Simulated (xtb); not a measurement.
xtb input (GFN1-xTB):

```bash
xtb mol.xyz --gfn 1 --opt tight --chrg 0 --uhf 1
```
mol.xyz:
```
3

P      0.00516854    -0.00153424     0.11648047
H     -0.05009241     1.03292111    -0.85964720
H     -0.02743573    -1.00990756    -0.88755990
```

Output:

```
-----------------------------------------------------------
     |                   =====================                   |
     |                           x T B                           |
     |                   =====================                   |
     |                         S. Grimme                         |
     |          Mulliken Center for Theoretical Chemistry        |
     |                    University of Bonn                     |
      -----------------------------------------------------------

   xtb is free software: you can redistribute it and/or modify it under
   the terms of the GNU Lesser General Public License as published by
   the Free Software Foundation, either version 3 of the License, or
   (at your option) any later version.

   xtb is distributed in the hope that it will be useful,
   but WITHOUT ANY WARRANTY; without even the implied warranty of
   MERCHANTABILITY or FITNESS FOR A PARTICULAR PURPOSE.  See the
   GNU Lesser General Public License for more details.

   Cite this work as:
   * C. Bannwarth, E. Caldeweyher, S. Ehlert, A. Hansen, P. Pracht,
     J. Seibert, S. Spicher, S. Grimme, WIREs Comput. Mol. Sci., 2020, 11,
     e01493. DOI: 10.1002/wcms.1493

   for GFN2-xTB:
   * C. Bannwarth, S. Ehlert and S. Grimme., J. Chem. Theory Comput., 2019,
     15, 1652-1671. DOI: 10.1021/acs.jctc.8b01176
   for GFN1-xTB:
   * S. Grimme, C. Bannwarth, P. Shushkov, J. Chem. Theory Comput., 2017,
     13, 1989-2009. DOI: 10.1021/acs.jctc.7b00118
   for GFN0-xTB:
   * P. Pracht, E. Caldeweyher, S. Ehlert, S. Grimme, ChemRxiv, 2019, preprint.
     DOI: 10.26434/chemrxiv.8326202.v1
   for GFN-FF:
   * S. Spicher and S. Grimme, Angew. Chem. Int. Ed., 2020, 59, 15665-15673.
     DOI: 10.1002/anie.202004239

   for ALPB and GBSA implicit solvation:
   * S. Ehlert, M. Stahn, S. Spicher, S. Grimme, J. Chem. Theory Comput.,
     2021, 17, 4250-4261. DOI: 10.1021/acs.jctc.1c00471

   for ddCOSMO and CPCM-X implicit solvation:
   * M. Stahn, S. Ehlert, S. Grimme, J. Phys. Chem. A,
     2023, XX, XXXX-XXXX. DOI: 10.1021/acs.jpca.3c04382

   for DFT-D4:
   * E. Caldeweyher, C. Bannwarth and S. Grimme, J. Chem. Phys., 2017,
     147, 034112. DOI: 10.1063/1.4993215
   * E. Caldeweyher, S. Ehlert, A. Hansen, H. Neugebauer, S. Spicher,
     C. Bannwarth and S. Grimme, J. Chem. Phys., 2019, 150, 154122.
     DOI: 10.1063/1.5090222
   * E. Caldeweyher, J.-M. Mewes, S. Ehlert and S. Grimme, Phys. Chem. Chem. Phys.
     2020, 22, 8499-8512. DOI: 10.1039/D0CP00502A

   for sTDA-xTB:
   * S. Grimme and C. Bannwarth, J. Chem. Phys., 2016, 145, 054103.
     DOI: 10.1063/1.4959605

   in the mass-spec context:
   * V. Asgeirsson, C. Bauer and S. Grimme, Chem. Sci., 2017, 8, 4879.
[...]
        13                          1.1223501              30.5407
      -------------------------------------------------------------
                  HL-Gap            0.1694796 Eh            4.6118 eV
             Fermi-level           -0.3287400 Eh           -8.9455 eV

 SCC (total)                   0 d,  0 h,  0 min,  0.154 sec
 SCC setup                      ...        0 min,  0.000 sec (  0.053%)
 Dispersion                     ...        0 min,  0.000 sec (  0.024%)
 classical contributions        ...        0 min,  0.000 sec (  0.006%)
 integral evaluation            ...        0 min,  0.001 sec (  0.429%)
 iterations                     ...        0 min,  0.153 sec ( 98.863%)
 molecular gradient             ...        0 min,  0.001 sec (  0.517%)
 printout                       ...        0 min,  0.000 sec (  0.077%)

         :::::::::::::::::::::::::::::::::::::::::::::::::::::
         ::                     SUMMARY                     ::
         :::::::::::::::::::::::::::::::::::::::::::::::::::::
         :: total energy              -3.634640713248 Eh    ::
         :: gradient norm              0.000048144582 Eh/a0 ::
         :: HOMO-LUMO gap              4.611775105913 eV    ::
         ::.................................................::
         :: SCC energy                -3.651055533698 Eh    ::
         :: -> electrostatic           0.000103383037 Eh    ::
         :: repulsion energy           0.016738679062 Eh    ::
         :: dispersion energy         -0.000323858612 Eh    ::
         :: halogen bond corr.         0.000000000000 Eh    ::
         :: add. restraining           0.000000000000 Eh    ::
         :: total charge              -0.000000000000 e     ::
         :::::::::::::::::::::::::::::::::::::::::::::::::::::

           -------------------------------------------------
          |                Property Printout                |
           -------------------------------------------------

    * Orbital Energies and Occupations

         #    Occupation            Energy/Eh            Energy/eV
      -------------------------------------------------------------
         1        2.0000           -0.7234974             -19.6874
         2        2.0000           -0.4904497             -13.3458
         3        2.0000           -0.4489511             -12.2166
         4        1.0000           -0.3451628              -9.3924 (HOMO)
         5                         -0.1756832              -4.7806 (LUMO)
         6                         -0.1076188              -2.9285
         7                         -0.0653147              -1.7773
         8                         -0.0617014              -1.6790
         9                         -0.0282524              -0.7688
        10                         -0.0282524              -0.7688
        11                         -0.0282524              -0.7688
        12                          0.5954310              16.2025
        13                          1.1223501              30.5407
      -------------------------------------------------------------
                  HL-Gap            0.1694796 Eh            4.6118 eV
             Fermi-level           -0.3287400 Eh           -8.9455 eV

  Mulliken/CM5 charges         n(s)   n(p)   n(d)
     1P    -0.03107 -0.19562   1.834  3.160  0.036
     2H     0.01554  0.09781   0.984  0.000  0.000
     3H     0.01554  0.09781   0.984  0.000  0.000

Wiberg/Mayer (AO) data.
largest (>0.10) Wiberg bond orders for each atom

 ---------------------------------------------------------------------------
     #   Z sym  total        # sym  WBO       # sym  WBO       # sym  WBO
 ---------------------------------------------------------------------------
     1  15 P    2.013 --     2 H    1.006     3 H    1.006
     2   1 H    1.008 --     1 P    1.006
     3   1 H    1.008 --     1 P    1.006
 ---------------------------------------------------------------------------

Topologies differ in total number of bonds
Writing topology from bond orders to xtbtopo.mol

 dipole moment from electron density (au)
     X       Y       Z
  -0.0159   0.0047  -0.3587  total (Debye):    0.913

           -------------------------------------------------
          |                Geometry Summary                 |
           -------------------------------------------------

      molecular mass/u    :       32.9896435
   center of mass at/Å    :        0.0022694      -0.0006736       0.0511437
  moments of inertia/u·Å² :        0.1829449E+01   0.2029187E+01   0.3858635E+01
rotational constants/cm⁻¹ :        0.9214598E+01   0.8307580E+01   0.4368807E+01

 * 2 selected distances

     #   Z          #   Z                                           value/Å
     1  15 P        2   1 H                                       1.4047002 (min)
     1  15 P        3   1 H                                       1.4047002 (max)

 * 1 distinct bonds (by element types)

   Z      Z             #   av. dist./Å        max./Å        min./Å
   1 H   15 P           2     1.4047002     1.4047002     1.4047002
Note: The following floating-point exceptions are signalling: IEEE_DENORMAL
normal termination of xtb

optimized geometry written to: xtbopt.xyz

           -------------------------------------------------
          | TOTAL ENERGY               -3.634640713248 Eh   |
          | GRADIENT NORM               0.000048144582 Eh/α |
          | HOMO-LUMO GAP               4.611775105913 eV   |
           -------------------------------------------------

------------------------------------------------------------------------
------------------------------------------------------------------------
 total:
 SCF:
 ANC optimizer:
```
